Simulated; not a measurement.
**AlH₃+ (doublet): PBE0, B3LYP over a scan of the distance Al1–H3, cc-pVDZ**

Aim: run AlH₃+ (doublet) with these functionals over a scan of the distance Al1–H3, and hold them against the top wave-function level at the same points.

Computed with an electronic-structure code, Gaussian basis. Level: cc-pVDZ, all electrons in the functionals.

The runs, in order: PBE0, B3LYP, at 1.243 Å; 1.411 Å; 1.560 Å; 1.722 Å; 1.913 Å; 2.125 Å; 2.513 Å; 2.820 Å; 3.411 Å; 4.190 Å; 5.419 Å.

39 further runs of the same task are left out: 20 for a known fault of the program, 14 that didn't finish, 5 set aside as unsound or not needed.

## Step 1: The system

The geometry derives from a PBE0/def2-TZVP stationary point (not a proven minimum). One bond is set to the value named and the two fragments are kept rigid.

4 atoms, charge 1, spin multiplicity 2.

Atoms are counted from 1 here; the program's logs count them from 0.

Bond lengths: Al1–H2 1.560 Å, Al1–H3 1.560 Å. Angles: H2–Al1–H3 167.6°.

No dispersion term is added. B3LYP takes the VWN-RPA correlation.

The geometry shown and the zero of energy belong to the point 1.560 Å. The yardstick, FCI, and other wave-function levels (R restricted, U unrestricted, valence and pair active spaces) come from earlier runs.

## Step 2: PBE0, 1.243 Å

File in.yaml:

```yaml
crystal:
  periodic: [false, false, false]
  atoms:
    - {symbol: Al, position_ang: [0.000000, 0.058298, 0.010599]}
    - {symbol: H, position_ang: [0.000000, 0.227340, -1.540599]}
    - {symbol: H, position_ang: [0.000000, 0.192958, 1.246283]}
    - {symbol: H, position_ang: [0.000000, -1.980874, 0.010599]}
basis:
  gaussian: {orbitals: cc-pVDZ}
total_charge: 1
magnetization: {spin_polarized: true, initial_magnetization: 1}
hamiltonian: {xc: {name: PBE0}}
output: {forces: true, orbitals: {seedname: orbitals}}
```

Run with:

```sh
> dft run in.yaml --threads 1 --pin off --events-out ev --progress --plain --max-ram 2393MiB
```

Output, shortened:

```text
Functional definition: PBE0
  name "PBE0"
  cite "Adamo & Barone, J. Chem. Phys. 110, 6158 (1999) doi:10.1063/1.478522"
  cite "Perdew, Burke & Ernzerhof, Phys. Rev. Lett. 77, 3865 (1996) doi:10.1103/PhysRevLett.77.3865"
  parent pbe
[...]
308 factors; integrals over basis functions are off by at most 1.6e-3 eV
[...]
mean field -6629.84314965 eV, -243.6422418807 hartree, gradient 3.6e-5 eV, S^2 0.752268; 0 other end points of the search recorded, 0 dependent functions left out
[...]
reference -6629.84317846 eV, -243.6422429393 hartree; 8, 7 occupied and 25, 26 virtual orbitals, 308 factors
Total energy: -6629.84317846 eV, -243.6422429393 hartree
Atom 0 at     0.000000     0.058298     0.010599 Å, force     0.000000    -0.879198    -8.950971 eV/Å
Atom 1 at     0.000000     0.227340    -1.540599 Å, force    -0.000000    -0.035943    -0.132826 eV/Å
Atom 2 at     0.000000     0.192958     1.246283 Å, force    -0.000000     1.015901     9.134543 eV/Å
Atom 3 at     0.000000    -1.980874     0.010599 Å, force    -0.000000    -0.100760    -0.050747 eV/Å
Dipole moment:    -0.000000    -0.200035     0.015370 e Å
```

Run time: 0.78 s. Hardware: 1 thread of Arm Neoverse V1, shared host.

From the report: ⟨S²⟩ of the determinant 0.752 (pure doublet: 0.75).

The fields below are evaluated on a grid from the run's orbitals.

Frontier orbitals at PBE0/cc-pVDZ (alpha spin), with the share of their density that lies nearest to each atom:

```csv
orbital,energy (eV),lies on
HOMO,-16.15,"H2 64 %; Al1 13 %; H3, H4 about 11 % each"
LUMO,-8.03,Al1 58 %; H3 19 %; H2 15 %
```

ELF in a plane through or near 4 of the atoms.

Ten even steps from '0' (0.00) to '9' (1.00):
```
0000000000000000000000000000
0000000000000000000000000000
0000000000000001000000000000
0000000000000279885200000000
0000000000001799999830000000
0000000000002899999961000000
0000002331001799999982000000
0000069998632499999840000000
0000399999985356753100000000
0000699999981101221100000000
0001699999935762598851000000
0000399999814772999997200000
0000079999820128999998300000
0000014787421289999998100000
0000000011001399999972000000
0000000000000289999720000000
0000000000000012321000000000
0000000000000000000000000000
0000000000000000000000000000
0000000000000000000000000000
```
The map spans 8.4 Å across and 8.1 Å up, centred on the molecule. Atoms in the plane (x, y in Å): Al1 (-0.1, -0.4), H2 (-1.6, 0.0), H3 (1.0, -1.0), H4 (0.7, 1.4).

On the surface of density 0.002 e/bohr³ the electrostatic potential runs from 5.13 to 10.50 V.

The spin density lies nearest to H4 83 %; H2 7 %; Al1 6 %.

## Step 3: PBE0, 1.411 Å

File in.yaml:

```yaml
crystal:
  periodic: [false, false, false]
  atoms:
    - {symbol: Al, position_ang: [0.000000, 0.057687, 0.004988]}
    - {symbol: H, position_ang: [0.000000, 0.226729, -1.546210]}
    - {symbol: H, position_ang: [0.000000, 0.210546, 1.407684]}
    - {symbol: H, position_ang: [0.000000, -1.981485, 0.004988]}
basis:
  gaussian: {orbitals: cc-pVDZ}
total_charge: 1
magnetization: {spin_polarized: true, initial_magnetization: 1}
hamiltonian: {xc: {name: PBE0}}
output: {forces: true, orbitals: {seedname: orbitals}}
```

Same command.

Output:

```text
Functional definition: PBE0
  name "PBE0"
  cite "Adamo & Barone, J. Chem. Phys. 110, 6158 (1999) doi:10.1063/1.478522"
  cite "Perdew, Burke & Ernzerhof, Phys. Rev. Lett. 77, 3865 (1996) doi:10.1103/PhysRevLett.77.3865"
  parent pbe
  parameter a = 0.25
  parameter kappa = 0.804
  parameter beta = 0.06672455060314922
  exchange = (1 - a)*pbe_x(kappa = kappa, mu = beta*pi^2/3) + a*exact_x
  correlation = pbe_c(beta = beta)
308 factors; integrals over basis functions are off by at most 1.6e-3 eV
mean field evaluation 1: about -6630.1450 eV, gradient 8.1e0 eV
mean field evaluation 2: about -6630.7486 eV, gradient 2.3e0 eV
mean field evaluation 4: about -6630.8223 eV, gradient 1.2e-1 eV
mean field evaluation 8: about -6630.8210 eV, gradient 4.1e-3 eV
mean field -6630.82097810 eV, -243.6781764133 hartree, gradient 5.5e-5 eV, S^2 0.752482; 0 other end points of the search recorded, 0 dependent functions left out
the calculation of the forces begins
reference -6630.82100695 eV, -243.6781774734 hartree; 8, 7 occupied and 25, 26 virtual orbitals, 308 factors
Total energy: -6630.82100695 eV, -243.6781774734 hartree
Atom 0 at     0.000000     0.057687     0.004988 Å, force    -0.000000    -0.259046    -2.924420 eV/Å
Atom 1 at     0.000000     0.226729    -1.546210 Å, force    -0.000000    -0.017647    -0.133504 eV/Å
Atom 2 at     0.000000     0.210546     1.407684 Å, force     0.000000     0.339780     3.084891 eV/Å
Atom 3 at     0.000000    -1.981485     0.004988 Å, force     0.000000    -0.063087    -0.026968 eV/Å
Dipole moment:    -0.000000    -0.197369     0.005004 e Å
```

It took 0.78 s on 1 thread of Arm Neoverse V1, shared host.

From the report: ⟨S²⟩ of the determinant 0.752 (pure doublet: 0.75).

Orbitals, density, ELF and potential are computed afterwards from the orbital file.

Frontier orbitals at PBE0/cc-pVDZ (alpha spin), with the share of their density that lies nearest to each atom:

```csv
orbital,energy (eV),lies on
HOMO,-16.12,H2 61 %; H3 20 %; Al1 13 %
LUMO,-8.03,"Al1 60 %; H2, H3 about 15 % each; H4 9 %"
```

ELF in a plane through or near 4 of the atoms.

Ten even steps from ' ' (0.00) to '@' (1.00):
```
                                                        
                                                        
                            ..                          
                      ..++##@@%%##==                    
                    ..##@@@@@@@@@@@@**..                
                    ::%%@@@@@@@@@@@@@@--                
                    ..++@@@@@@@@@@@@**..                
            ..::....  ::**@@@@@@%%++..                  
          **%%@@@@%%**==----++==--::......              
        --@@@@@@@@@@@@##..    ..==##%%@@%%##--          
      ..**@@@@@@@@@@@@++--####::++@@@@@@@@@@%%          
        **@@@@@@@@@@@@==--##**::##@@@@@@@@@@@@..        
        ::@@@@@@@@@@@@**....  ::@@@@@@@@@@@@@@..        
          **@@@@@@@@@@%%--..--%%@@@@@@@@@@@@**          
            ::++####**==..  ::**@@@@@@@@%%==..          
                              ..--====::..              
                                                        
                                                        
                                                        
                                                        
```
The map spans 8.4 Å across and 8.4 Å up, centred on the molecule. Atoms in the plane (x, y in Å): Al1 (0.0, -0.4), H2 (-1.6, -0.4), H3 (1.4, -0.8), H4 (0.2, 1.6).

log10 of the density (e/Å³) in the same plane.

Ten even steps from ' ' (-4.0) to '@' (1.3):
```
                                                        
                                                        
                      ....::::::::....                  
                  ....::----------::::..                
                ..::::--====++++====--::..              
              ..::::--==++******++==----::..            
          ....::::--====++**####**++==--::....          
        ..::::----====++++******++++==--::::..          
      ..::--====++++++++++******++++====--::::..        
    ..::::==++++********************++++==----....      
    ..::--==++**########%%@@@@%%**##****++==--::..      
    ..::--==++**######**%%@@@@%%########**++==::..      
    ....::====++******************####**++==--::..      
      ..::----====++++++++++++++****++++====--....      
        ..::::------====================----::..        
          ......::::::::::::----------::::....          
                ..........................              
                                                        
                                                        
                                                        
```
The map spans 8.4 Å across and 8.4 Å up, centred on the molecule. Atoms in the plane (x, y in Å): Al1 (0.0, -0.4), H2 (-1.6, -0.4), H3 (1.4, -0.8), H4 (0.2, 1.6).

On the surface of density 0.002 e/bohr³ the electrostatic potential runs from 5.15 to 10.34 V.

The spin density lies nearest to H4 82 %; Al1 7 %; H2 6 %.

## Step 4: PBE0, 1.560 Å

File in.yaml:

```yaml
crystal:
  periodic: [false, false, false]
  atoms:
    - {symbol: Al, position_ang: [0.000000, 0.057143, 0.000000]}
    - {symbol: H, position_ang: [0.000000, 0.226182, -1.551199]}
    - {symbol: H, position_ang: [0.000000, 0.226189, 1.551197]}
    - {symbol: H, position_ang: [0.000000, -1.982029, 0.000004]}
basis:
  gaussian: {orbitals: cc-pVDZ}
total_charge: 1
magnetization: {spin_polarized: true, initial_magnetization: 1}
hamiltonian: {xc: {name: PBE0}}
output: {orbitals: {seedname: orbitals}}
```

Launched as before.

Output, shortened:

```text
Functional definition: PBE0
  name "PBE0"
  cite "Adamo & Barone, J. Chem. Phys. 110, 6158 (1999) doi:10.1063/1.478522"
  cite "Perdew, Burke & Ernzerhof, Phys. Rev. Lett. 77, 3865 (1996) doi:10.1103/PhysRevLett.77.3865"
  parent pbe
[...]
308 factors; integrals over basis functions are off by at most 1.6e-3 eV
[...]
mean field -6631.04300029 eV, -243.6863355785 hartree, gradient 5.4e-5 eV, S^2 0.752860; 0 other end points of the search recorded, 0 dependent functions left out
reference -6631.04302861 eV, -243.6863366191 hartree; 8, 7 occupied and 25, 26 virtual orbitals, 308 factors
Total energy: -6631.04302861 eV, -243.6863366191 hartree
```

Run time: 0.69 s. Hardware: 1 thread of Arm Neoverse V1, shared host.

From the report: ⟨S²⟩ of the determinant 0.753 (pure doublet: 0.75).

## Step 5: PBE0, 1.722 Å

File in.yaml:

```yaml
crystal:
  periodic: [false, false, false]
  atoms:
    - {symbol: Al, position_ang: [0.000000, 0.056555, -0.005397]}
    - {symbol: H, position_ang: [0.000000, 0.225597, -1.556595]}
    - {symbol: H, position_ang: [0.000000, 0.243107, 1.706468]}
    - {symbol: H, position_ang: [0.000000, -1.982617, -0.005397]}
basis:
  gaussian: {orbitals: cc-pVDZ}
total_charge: 1
magnetization: {spin_polarized: true, initial_magnetization: 1}
hamiltonian: {xc: {name: PBE0}}
output: {forces: true, orbitals: {seedname: orbitals}}
```

The command is unchanged.

Output:

```text
Functional definition: PBE0
  name "PBE0"
  cite "Adamo & Barone, J. Chem. Phys. 110, 6158 (1999) doi:10.1063/1.478522"
  cite "Perdew, Burke & Ernzerhof, Phys. Rev. Lett. 77, 3865 (1996) doi:10.1103/PhysRevLett.77.3865"
  parent pbe
  parameter a = 0.25
  parameter kappa = 0.804
  parameter beta = 0.06672455060314922
  exchange = (1 - a)*pbe_x(kappa = kappa, mu = beta*pi^2/3) + a*exact_x
  correlation = pbe_c(beta = beta)
308 factors; integrals over basis functions are off by at most 1.6e-3 eV
mean field evaluation 1: about -6630.3439 eV, gradient 7.0e0 eV
mean field evaluation 2: about -6630.8307 eV, gradient 2.3e0 eV
mean field evaluation 4: about -6630.9092 eV, gradient 1.5e-1 eV
mean field evaluation 8: about -6630.9080 eV, gradient 8.2e-3 eV
mean field evaluation 16: about -6630.9080 eV, gradient 3.6e-5 eV
mean field -6630.90803305 eV, -243.6813756236 hartree, gradient 3.6e-5 eV, S^2 0.753801; 0 other end points of the search recorded, 0 dependent functions left out
the calculation of the forces begins
reference -6630.90806142 eV, -243.6813766662 hartree; 8, 7 occupied and 25, 26 virtual orbitals, 308 factors
Total energy: -6630.90806142 eV, -243.6813766662 hartree
Atom 0 at     0.000000     0.056555    -0.005397 Å, force    -0.000000     0.120547     1.730978 eV/Å
Atom 1 at     0.000000     0.225597    -1.556595 Å, force    -0.000000     0.039350    -0.159318 eV/Å
Atom 2 at     0.000000     0.243107     1.706468 Å, force     0.000000    -0.201417    -1.610168 eV/Å
Atom 3 at     0.000000    -1.982617    -0.005397 Å, force    -0.000000     0.041520     0.038508 eV/Å
Dipole moment:     0.000000    -0.183804     0.001202 e Å
```

Run time: 0.84 s. Hardware: 1 thread of Arm Neoverse V1, shared host.

From the report: ⟨S²⟩ of the determinant 0.754 (pure doublet: 0.75).

From 1.560 Å: +0.135 eV.

## Step 6: PBE0, 1.913 Å

File in.yaml:

```yaml
crystal:
  periodic: [false, false, false]
  atoms:
    - {symbol: Al, position_ang: [0.000000, 0.055860, -0.011775]}
    - {symbol: H, position_ang: [0.000000, 0.224902, -1.562973]}
    - {symbol: H, position_ang: [0.000000, 0.263103, 1.889966]}
    - {symbol: H, position_ang: [0.000000, -1.983312, -0.011775]}
basis:
  gaussian: {orbitals: cc-pVDZ}
total_charge: 1
magnetization: {spin_polarized: true, initial_magnetization: 1}
hamiltonian: {xc: {name: PBE0}}
output: {orbitals: {seedname: orbitals}}
```

Same command.

Output, shortened:

```text
Functional definition: PBE0
  name "PBE0"
  cite "Adamo & Barone, J. Chem. Phys. 110, 6158 (1999) doi:10.1063/1.478522"
  cite "Perdew, Burke & Ernzerhof, Phys. Rev. Lett. 77, 3865 (1996) doi:10.1103/PhysRevLett.77.3865"
  parent pbe
[...]
308 factors; integrals over basis functions are off by at most 1.6e-3 eV
[...]
mean field -6630.49289803 eV, -243.6661196929 hartree, gradient 8.2e-5 eV, S^2 0.757536; 0 other end points of the search recorded, 0 dependent functions left out
reference -6630.49292646 eV, -243.6661207378 hartree; 8, 7 occupied and 25, 26 virtual orbitals, 308 factors
Total energy: -6630.49292646 eV, -243.6661207378 hartree
```

Run time: 0.72 s. Hardware: 1 thread of Arm Neoverse V1, shared host.

From the report: ⟨S²⟩ of the determinant 0.758 (pure doublet: 0.75).

From 1.560 Å: +0.550 eV.

## Step 7: PBE0, 2.125 Å

File in.yaml:

```yaml
crystal:
  periodic: [false, false, false]
  atoms:
    - {symbol: Al, position_ang: [0.000000, 0.055088, -0.018855]}
    - {symbol: H, position_ang: [0.000000, 0.224130, -1.570053]}
    - {symbol: H, position_ang: [0.000000, 0.285299, 2.093638]}
    - {symbol: H, position_ang: [0.000000, -1.984084, -0.018855]}
basis:
  gaussian: {orbitals: cc-pVDZ}
total_charge: 1
magnetization: {spin_polarized: true, initial_magnetization: 1}
hamiltonian: {xc: {name: PBE0}}
output: {orbitals: {seedname: orbitals}}
```

Same command.

Output, shortened:

```text
Functional definition: PBE0
  name "PBE0"
  cite "Adamo & Barone, J. Chem. Phys. 110, 6158 (1999) doi:10.1063/1.478522"
  cite "Perdew, Burke & Ernzerhof, Phys. Rev. Lett. 77, 3865 (1996) doi:10.1103/PhysRevLett.77.3865"
  parent pbe
[...]
308 factors; integrals over basis functions are off by at most 1.6e-3 eV
[...]
mean field -6629.91958575 eV, -243.6450508554 hartree, gradient 4.0e-5 eV, S^2 0.781811; 2 other end points of the search recorded, 0 dependent functions left out
reference -6629.91961423 eV, -243.6450519019 hartree; 8, 7 occupied and 25, 26 virtual orbitals, 308 factors
Total energy: -6629.91961423 eV, -243.6450519019 hartree
```

Wall time 0.93 s (1 thread of Arm Neoverse V1, shared host).

From the report: ⟨S²⟩ of the determinant 0.782 (pure doublet: 0.75).

From 1.560 Å: +1.123 eV.

[end of part 1 of 3]
